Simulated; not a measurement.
Problem. Bi2Se3 in space group R-3m (No. 166; Bi on 6c, Se on 3a, Se on 6c) is relaxed with plane-wave PAW PBE+D3(BJ). What lattice parameters of the conventional cell result?

Solution. a = 4.145 Å, c = 28.435 Å.

Problem. Give the free coordinates with the occupied sites.

Solution. In one choice of origin and axes:

```csv
atom,site,symmetry,x,y,z
Bi,6c,3m,0.0000,0.0000,0.4009
Se,3a,-3m,0.0000,0.0000,0.0000
Se,6c,3m,0.0000,0.0000,0.2105
```

Problem. Is it a metal or does it have a gap at this level?

Solution. A gap of 0.16 eV, direct.

Measured, for comparison: gap (eV) 0.30 [temperature not stated; as given in Sudong Park, Byungki Ryu, Journal of the Korean Physical Society (2016), arXiv:1610.06451] against 0.16 (no spin–orbit coupling); a (Å) 4.143 [temperature not stated; as given in Xin Luo, Michael B. Sullivan, Su Ying Quek, Physical Review B (2012), arXiv:1308.1523] against 4.145; c (Å) 28.636 [temperature not stated; as given in Xin Luo, Michael B. Sullivan, Su Ying Quek, Physical Review B (2012), arXiv:1308.1523] against 28.435. The calculation is for a static lattice.

Symmetry was held in the PBE+D3(BJ) relaxation. Spin–orbit coupling is left out wherever it is not named.

Potentials: the later of the program's two PAW sets.
